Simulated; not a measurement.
In the unnamed program at the HSE06 level (PAW), KCl in the rock salt structure (Fm-3m) relaxes to a = 6.345 Å. K has 6 nearest neighbours from 3.17 Å (octahedral); Cl has 6 nearest neighbours from 3.17 Å (octahedral).

The Kohn–Sham gap is 6.41 eV (direct). The valence maximum lies at Γ and the conduction minimum at Γ.

The bulk modulus is 17.2 GPa. Bader charges are K +0.86, Cl -0.86 e.

Measured, for comparison: gap (eV) 8.50 [temperature not stated; as given in David Koller, Peter Blaha, Fabien Tran, Journal of Physics Condensed Matter (2013), arXiv:1304.4470] against 6.41; a (Å) 6.248 [0 K or low temperature; as given in Klaus Doll, Hermann Stoll, Physical review. B, Condensed matter (1997), arXiv:cond-mat/9707218] against 6.345; B₀ (GPa) 19.7 [0 K or low temperature; 4 K; as given in Klaus Doll, Hermann Stoll, Physical review. B, Condensed matter (1997), arXiv:cond-mat/9707218] against 17.2. The calculation is for a static lattice.

The HSE06 relaxation kept the symmetry of its start. The hybrid was solved on a coarse mesh, the path and, where they were found, the r²SCAN edge points; its band edges are the extreme levels among these.

Potentials: the later of the program's two PAW sets.
